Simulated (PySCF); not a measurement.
# `C=CF`: ΔSCF against reference XPS values

The experiment to reproduce (core binding energies): C 1s of C1 291.10 eV [2]; C 1s of C2 293.48 eV [2]; F 1s of F3 693.26 eV [2]. Sources and the comparison follow the method.

Species: C₂H₃F.
Structure used (PBE0-D3(BJ)/def2-SVP), in Å, numbered top down from 1:
```
atom  x, y, z in Å
C1    -0.678   -0.133    0.077
C2     0.608    0.149   -0.079
F3     1.523   -0.779   -0.339
H4    -1.046   -1.158    0.001
H5    -1.384    0.671    0.286
H6     1.041    1.153   -0.015
```

Theory: PySCF, delta-SCF UKS SCAN, pcX-2 on the ionised atom, pcseg-1 elsewhere, spin-free X2C. These are vertical core ionisation energies against the vacuum level, from separate self-consistent calculations with and without the core hole.

```tsv
atom	environment	level	this calculation (eV)	reference (eV)	difference (eV)	source
C1	terminal =CH2 carbon	C 1s	290.86	291.03	-0.17	[1]
C1	terminal =CH2 carbon	C 1s	290.86	291.10	-0.24	[2]
C1	terminal =CH2 carbon	C 1s	290.86	292.33	-1.47	[3]
C2	vinylic C–F carbon	C 1s	293.33	293.44	-0.11	[1]
C2	vinylic C–F carbon	C 1s	293.33	293.48	-0.15	[2]
C2	vinylic C–F carbon	C 1s	293.33	294.69	-1.36	[3]
F3	vinyl fluorine	F 1s	693.37	693.09	+0.28	[1]
F3	vinyl fluorine	F 1s	693.37	693.26	+0.11	[2]
F3	vinyl fluorine	F 1s	693.37	695.37	-2.00	[3]
```

[1] computed, CVS-FCI/ACVTZ, gas; Reference energies for non-relativistic core ionization potentials, arXiv:2604.05920 Note: vertical, non-relativistic; basis ACVTZ (aug-cc-pCVXZ family as the paper defines it).
[2] measured, gas; Reference energies for non-relativistic core ionization potentials, arXiv:2604.05920
[3] computed, CVS-FCI/ACVDZ, gas; Reference energies for non-relativistic core ionization potentials, arXiv:2604.05920 Note: vertical, non-relativistic; basis ACVDZ (aug-cc-pCVXZ family as the paper defines it).

Task: How well does this level of theory reproduce the measurements here?

Result: Over the 3 different measured values (3 distinct lines) the mean signed difference is -0.09 eV, the mean unsigned one 0.17 eV and the largest 0.24 eV; the computed references in the table aren't counted. The calculation is vertical and has no vibrational structure, and measured positions depend on the energy calibration.

Lowest listed C 1s: C1, bonded to C (double bond) and 2 H. Highest, 2.47 eV above it: C2, bonded to F, C (double bond) and H.

Isolated species at its PBE0-D3(BJ)/def2-SVP geometry, gas phase.

Run time: the PySCF run behind this (6 atoms in its input) took 6.9 s (wall time) on one thread of Arm Neoverse V1, with a peak memory of 0.43 GiB. The host was shared with other jobs, which can slow a run.
